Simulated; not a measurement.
**PF2+ (triplet): one geometry, many settings**

Aim: run PF2+ (triplet) at one geometry under a spread of methods and options, and see what each costs and gives.

Computed with an electronic-structure code, Gaussian basis. Level: the settings change from run to run.

20 further runs of the same task are left out: 11 that didn't finish, 9 set aside as unsound or not needed.

**1. The system**

The geometry is a PBE0/def2-TZVP stationary point (not a proven minimum) of the parent state, kept for this charge and spin.

3 atoms, charge 1, spin multiplicity 3.

Atoms are counted from 1 here; the program's logs count them from 0.

Bond lengths: F1–P2 1.584 Å, P2–F3 1.584 Å. Angles: F1–P2–F3 98.7°.

**2. MRCISD+Q(8,5)/STO-3G**

in.yaml

```yaml
crystal:
  periodic: [false, false, false]
  atoms:
    - {symbol: F, position_ang: [0.000000, -0.463276, 1.202212]}
    - {symbol: P, position_ang: [0.000000, 0.568321, 0.000000]}
    - {symbol: F, position_ang: [0.000000, -0.463276, -1.202212]}
basis:
  gaussian: {orbitals: STO-3G}
total_charge: 1
magnetization: {spin_polarized: false, initial_magnetization: 2}
hamiltonian: {pseudopotentials: {relativity: none}}
correlation: {method: fic_mrcisd_q, electrons: valence, active_space: {window: {electrons: 8, orbitals: 5}, states: [{multiplicity: 3, weights: [1, 1, 1]}], root: 0}}
accuracy: high
```

On the command line:

```sh
dft run in.yaml --threads 1 --pin off --events-out ev --progress --plain --max-ram 2393MiB
```

The program printed:

```text
Functional definition: HF
  name "HF"
  cite "Fock, Z. Phys. 61, 126 (1930) doi:10.1007/BF01340294"
  parent pbe
  exchange = exact_x
  correlation = 0
337 factors; integrals over basis functions are off by at most 3.1e-8 eV
mean field evaluation 1: about -14488.8213 eV, gradient 2.9e1 eV
mean field evaluation 2: about -14488.8967 eV, gradient 2.9e1 eV
mean field evaluation 4: about -14493.9656 eV, gradient 3.0e0 eV
mean field evaluation 8: about -14494.1388 eV, gradient 9.5e-2 eV
mean field evaluation 16: about -14494.1359 eV, gradient 1.6e-8 eV
mean field evaluation 32: about -14493.1912 eV, gradient 2.8e-3 eV
mean field -14494.13593589 eV, -532.6496711657 hartree, gradient 1.6e-8 eV, S^2 2.000000; 3 other end points of the search recorded, 0 dependent functions left out
reference -14494.13593589 eV, -532.6496711657 hartree; 17, 15 occupied and 2, 4 virtual orbitals, 337 factors
state -14494.07140574 eV, -532.6472997266 hartree
state -14493.14721817 eV, -532.6133364596 hartree
state -14492.60750037 eV, -532.5935021966 hartree
contracted CI cycle   1: correlation 0.00000000 eV, 0.0000000000 hartree, residual 9.66e0 eV
contracted CI cycle   2: correlation -2.18102737 eV, -0.0801512776 hartree, residual 2.52e0 eV
contracted CI cycle   3: correlation -2.35791021 eV, -0.0866516019 hartree, residual 9.33e-1 eV
contracted CI cycle   4: correlation -2.38348051 eV, -0.0875912931 hartree, residual 3.30e-1 eV
contracted CI cycle   5: correlation -2.38696964 eV, -0.0877195162 hartree, residual 1.61e-1 eV
contracted CI cycle   6: correlation -2.38798469 eV, -0.0877568187 hartree, residual 8.96e-2 eV
contracted CI cycle   7: correlation -2.38828562 eV, -0.0877678778 hartree, residual 4.99e-2 eV
contracted CI cycle   8: correlation -2.38839016 eV, -0.0877717194 hartree, residual 3.32e-2 eV
contracted CI cycle   9: correlation -2.38844008 eV, -0.0877735539 hartree, residual 2.16e-2 eV
contracted CI cycle  10: correlation -2.38845523 eV, -0.0877741109 hartree, residual 9.01e-3 eV
contracted CI cycle  11: correlation -2.38845753 eV, -0.0877741951 hartree, residual 3.19e-3 eV
contracted CI cycle  12: correlation -2.38845780 eV, -0.0877742052 hartree, residual 1.00e-3 eV
contracted CI cycle  13: correlation -2.38845783 eV, -0.0877742063 hartree, residual 4.03e-4 eV
contracted CI cycle  14: correlation -2.38845784 eV, -0.0877742065 hartree, residual 1.51e-4 eV
contracted CI cycle  15: correlation -2.38845784 eV, -0.0877742065 hartree, residual 5.79e-5 eV
contracted CI cycle  16: correlation -2.38845784 eV, -0.0877742065 hartree, residual 2.26e-5 eV
contracted CI cycle  17: correlation -2.38845784 eV, -0.0877742065 hartree, residual 8.32e-6 eV
contracted CI cycle  18: correlation -2.38845784 eV, -0.0877742065 hartree, residual 3.18e-6 eV
state -14494.07140574 eV, -532.6472997266 hartree; corrected -14496.66096002 eV, -532.7424640910 hartree
contracted CI cycle   1: correlation 0.00000000 eV, 0.0000000000 hartree, residual 8.93e0 eV
contracted CI cycle   2: correlation -1.64599671 eV, -0.0604892634 hartree, residual 2.74e0 eV
contracted CI cycle   3: correlation -1.94350076 eV, -0.0714223356 hartree, residual 1.39e0 eV
contracted CI cycle   4: correlation -2.04284867 eV, -0.0750733038 hartree, residual 1.08e0 eV
contracted CI cycle   5: correlation -2.11868342 eV, -0.0778601797 hartree, residual 9.78e-1 eV
contracted CI cycle   6: correlation -2.15722303 eV, -0.0792764840 hartree, residual 5.01e-1 eV
contracted CI cycle   7: correlation -2.16544130 eV, -0.0795785001 hartree, residual 2.28e-1 eV
contracted CI cycle   8: correlation -2.16704461 eV, -0.0796374205 hartree, residual 9.75e-2 eV
contracted CI cycle   9: correlation -2.16730379 eV, -0.0796469451 hartree, residual 3.73e-2 eV
contracted CI cycle  10: correlation -2.16734178 eV, -0.0796483413 hartree, residual 1.52e-2 eV
contracted CI cycle  11: correlation -2.16734741 eV, -0.0796485482 hartree, residual 5.83e-3 eV
contracted CI cycle  12: correlation -2.16734822 eV, -0.0796485781 hartree, residual 2.06e-3 eV
contracted CI cycle  13: correlation -2.16734834 eV, -0.0796485825 hartree, residual 8.47e-4 eV
contracted CI cycle  14: correlation -2.16734837 eV, -0.0796485834 hartree, residual 4.07e-4 eV
contracted CI cycle  15: correlation -2.16734837 eV, -0.0796485836 hartree, residual 2.61e-4 eV
contracted CI cycle  16: correlation -2.16734837 eV, -0.0796485837 hartree, residual 1.49e-4 eV
contracted CI cycle  17: correlation -2.16734838 eV, -0.0796485837 hartree, residual 5.64e-5 eV
contracted CI cycle  18: correlation -2.16734838 eV, -0.0796485837 hartree, residual 1.88e-5 eV
contracted CI cycle  19: correlation -2.16734838 eV, -0.0796485837 hartree, residual 8.13e-6 eV
contracted CI cycle  20: correlation -2.16734838 eV, -0.0796485837 hartree, residual 3.34e-6 eV
contracted CI cycle  21: correlation -2.16734838 eV, -0.0796485837 hartree, residual 1.47e-6 eV
contracted CI cycle  22: correlation -2.16734838 eV, -0.0796485837 hartree, residual 6.95e-7 eV
contracted CI cycle  23: correlation -2.16734838 eV, -0.0796485837 hartree, residual 2.36e-7 eV
state -14493.14721817 eV, -532.6133364596 hartree; corrected -14495.85957663 eV, -532.7130137946 hartree
contracted CI cycle   1: correlation 0.00000000 eV, 0.0000000000 hartree, residual 9.45e0 eV
contracted CI cycle   2: correlation -2.02687343 eV, -0.0744862245 hartree, residual 2.94e0 eV
contracted CI cycle   3: correlation -2.37299882 eV, -0.0872060982 hartree, residual 1.56e0 eV
contracted CI cycle   4: correlation -2.50590528 eV, -0.0920903205 hartree, residual 1.26e0 eV
contracted CI cycle   5: correlation -2.59571174 eV, -0.0953906471 hartree, residual 1.14e0 eV
contracted CI cycle   6: correlation -2.64330363 eV, -0.0971396167 hartree, residual 6.19e-1 eV
contracted CI cycle   7: correlation -2.65653171 eV, -0.0976257397 hartree, residual 2.70e-1 eV
contracted CI cycle   8: correlation -2.65936696 eV, -0.0977299331 hartree, residual 1.45e-1 eV
contracted CI cycle   9: correlation -2.66003386 eV, -0.0977544412 hartree, residual 6.74e-2 eV
contracted CI cycle  10: correlation -2.66017267 eV, -0.0977595424 hartree, residual 2.87e-2 eV
contracted CI cycle  11: correlation -2.66019465 eV, -0.0977603501 hartree, residual 1.03e-2 eV
contracted CI cycle  12: correlation -2.66019790 eV, -0.0977604699 hartree, residual 4.33e-3 eV
contracted CI cycle  13: correlation -2.66019851 eV, -0.0977604920 hartree, residual 1.91e-3 eV
contracted CI cycle  14: correlation -2.66019862 eV, -0.0977604961 hartree, residual 8.56e-4 eV
contracted CI cycle  15: correlation -2.66019864 eV, -0.0977604969 hartree, residual 3.88e-4 eV
contracted CI cycle  16: correlation -2.66019865 eV, -0.0977604971 hartree, residual 2.07e-4 eV
contracted CI cycle  17: correlation -2.66019865 eV, -0.0977604971 hartree, residual 1.09e-4 eV
contracted CI cycle  18: correlation -2.66019865 eV, -0.0977604971 hartree, residual 6.27e-5 eV
contracted CI cycle  19: correlation -2.66019865 eV, -0.0977604972 hartree, residual 3.32e-5 eV
contracted CI cycle  20: correlation -2.66019865 eV, -0.0977604972 hartree, residual 1.21e-5 eV
contracted CI cycle  21: correlation -2.66019865 eV, -0.0977604972 hartree, residual 4.37e-6 eV
contracted CI cycle  22: correlation -2.66019865 eV, -0.0977604972 hartree, residual 1.80e-6 eV
contracted CI cycle  23: correlation -2.66019865 eV, -0.0977604972 hartree, residual 6.85e-7 eV
contracted CI cycle  24: correlation -2.66019865 eV, -0.0977604972 hartree, residual 2.58e-7 eV
state -14492.60750037 eV, -532.5935021966 hartree; corrected -14496.10165295 eV, -532.7219099354 hartree
Total energy: -14496.66096002 eV, -532.7424640910 hartree
```

Wall time 9.1 s (1 thread of Intel Xeon at 2.50GHz, shared host).

From the report: 12 determinants; active occupations (of the averaged states) 1.99, 1.68, 1.67, 1.65, 1.01.

**3. CCSD(T) on UHF/cc-pVDZ**

in.yaml

```yaml
crystal:
  periodic: [false, false, false]
  atoms:
    - {symbol: F, position_ang: [0.000000, -0.463276, 1.202212]}
    - {symbol: P, position_ang: [0.000000, 0.568321, 0.000000]}
    - {symbol: F, position_ang: [0.000000, -0.463276, -1.202212]}
basis:
  gaussian: {orbitals: cc-pVDZ}
total_charge: 1
magnetization: {spin_polarized: true, initial_magnetization: 2}
correlation: {method: ccsd_t, electrons: outside_noble_gas}
accuracy: high
```

The command is unchanged.

The program printed (excerpt; [...] marks lines left out):

```text
Functional definition: HF
  name "HF"
  cite "Fock, Z. Phys. 61, 126 (1930) doi:10.1007/BF01340294"
  parent pbe
[...]
918 factors; integrals over basis functions are off by at most 2.8e-9 eV
[...]
mean field -14672.19626552 eV, -539.1932675860 hartree, gradient 7.3e-8 eV, S^2 2.012896; 1 other end points of the search recorded, 0 dependent functions left out
determinant -14672.19626552 eV, -539.1932675860 hartree, with singles and doubles -14684.78799506 eV, -539.6560051115 hartree
determinant -14669.13000718 eV, -539.0805846705 hartree, with singles and doubles -14682.01658761 eV, -539.5541577662 hartree
7 core orbitals not correlated: weight in the atoms' cores, before any rotation towards them, 1.000 or more for the frozen orbitals, at most 0.000 for the correlated occupied ones
reference -14672.19626552 eV, -539.1932675860 hartree; 10, 8 occupied and 29, 31 virtual orbitals, 918 factors
second order -12.32523347 eV of doubles, -0.00000000 eV of singles
cycle   1  -12.59430743 eV  change   -2.6e-3 eV  update   2.5e-3
[...]
cycle  19  -12.59656445 eV  change   -1.1e-9 eV  update   1.1e-9
perturbative correction -0.30818317 eV, -0.0113255224 hartree
Total energy: -14685.10101313 eV, -539.6675083137 hartree
```

It took 20 s on 1 thread of Intel Xeon at 2.50GHz, shared host.

From the report: ⟨S²⟩ of the determinant 2.013 (pure triplet: 2.00); correlation -12.9047 eV; T1 0.024; largest double amplitude 0.03.

**4. CISD/cc-pVDZ**

in.yaml, as its differences from that of step 3:

```diff
@@ -9,4 +9,4 @@
 total_charge: 1
-magnetization: {spin_polarized: true, initial_magnetization: 2}
-correlation: {method: ccsd_t, electrons: outside_noble_gas}
-accuracy: high
+magnetization: {spin_polarized: false, initial_magnetization: 2}
+correlation: {active_space: {ras: {orbitals: [8, 2, 29], electrons: 18, max_holes: 2, max_particles: 2}, fixed_orbitals: true}}
+scf: {lower_state_search: off}
```

Launched as before.

The program printed:

```text
Functional definition: HF
  name "HF"
  cite "Fock, Z. Phys. 61, 126 (1930) doi:10.1007/BF01340294"
  parent pbe
  exchange = exact_x
  correlation = 0
these checks for a lower state are left out or cut short: stability, starts, cluster_reference, orbital_swaps, neighbouring_geometries, increment
452 factors; integrals over basis functions are off by at most 5.1e-4 eV
mean field evaluation 1: about -14665.3134 eV, gradient 5.6e1 eV
mean field evaluation 2: about -14665.3795 eV, gradient 5.6e1 eV
mean field evaluation 4: about -14671.8815 eV, gradient 4.3e0 eV
mean field evaluation 8: about -14672.0853 eV, gradient 5.3e-1 eV
mean field -14672.08776820 eV, -539.1892803832 hartree, gradient 5.2e-6 eV, S^2 2.000000; 0 other end points of the search recorded, 0 dependent functions left out
reference -14672.08776820 eV, -539.1892803832 hartree; 17, 15 occupied and 29, 31 virtual orbitals, 452 factors
state -14683.68017416 eV, -539.6152934444 hartree
Total energy: -14683.68017416 eV, -539.6152934444 hartree
Checks for a lower state left out: stability, starts, cluster_reference, orbital_swaps, neighbouring_geometries, increment
```

Wall time 34 s (1 thread of Intel Xeon at 2.50GHz, shared host).

From the report: 115,466 determinants.

(Part 1 of 2 ends here.)
